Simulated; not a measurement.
We consider rock-salt BaSe, described by LDA (PAW).

Settings: plane-wave cutoff 520 eV, 10×10×10 k mesh, Fermi–Dirac smearing 0.01 eV, scalar-relativistic PAW data made under PBE.

The volume scan:

| V (Å³/atom) | E − E_lowest (meV/atom) |
|---|---|
| 31.973 | 18.97 |
| 32.654 | 8.12 |
| 33.334 | 1.96 |
| 34.014 | 0.00 |
| 34.694 | 1.80 |
| 35.375 | 6.98 |
| 36.055 | 15.17 |

Q: Fit the third-order Birch–Murnaghan equation and give B0 and B′.

A: V0 = 34.016 Å³/atom, B0 = 44.2 GPa, B′ = 4.5 (fit to the energies at full precision).

Measured, for comparison: equilibrium volume per atom 35.85 Å³/atom (room temperature, no zero-point or thermal correction; as tabulated in Lucero et al. (2012), arXiv:1111.4515). Computed less measured: equilibrium volume per atom -5.1 %.

Spin–orbit coupling is not included.
